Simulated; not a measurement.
NbC (rock salt, Fm-3m), DFT-PBE with PAW potentials, all energies at zero smearing, with the estimated change up to a 700 eV cutoff added, with one set of potentials and settings (totals compare only within such a set). Cell of 2 atoms (1 Nb, 1 C): -4804.319 eV.

```tsv
element	reference phase	E (eV/atom)
Nb	Im-3m, 1 atoms in the cell	-4552.2836
C	P6_3/mmc, 4 atoms in the cell	-250.9479
```

Formation energy per atom, worked out: (-4804.319 − 1×(-4552.2836) − 1×(-250.9479))/2 = -0.544 eV/atom (-52 kJ per mol of atoms), at 0 K, without zero-point energy or fitted corrections.

Measured, for comparison: ΔH_f (eV/atom) -0.73 [room temperature; 298 K; as given in Amanda Wang, Ryan Kingsbury, Matthew McDermott et al., Scientific Reports (2021), doi:10.1038/s41598-021-94550-5] against -0.54. The calculation is for a static lattice.

The cell was relaxed with PBE under the symmetry of its start. The run is not spin-polarised. The references are the lowest solids computed at this level, not always the standard phases.

Potentials: the later of the program's two PAW sets.
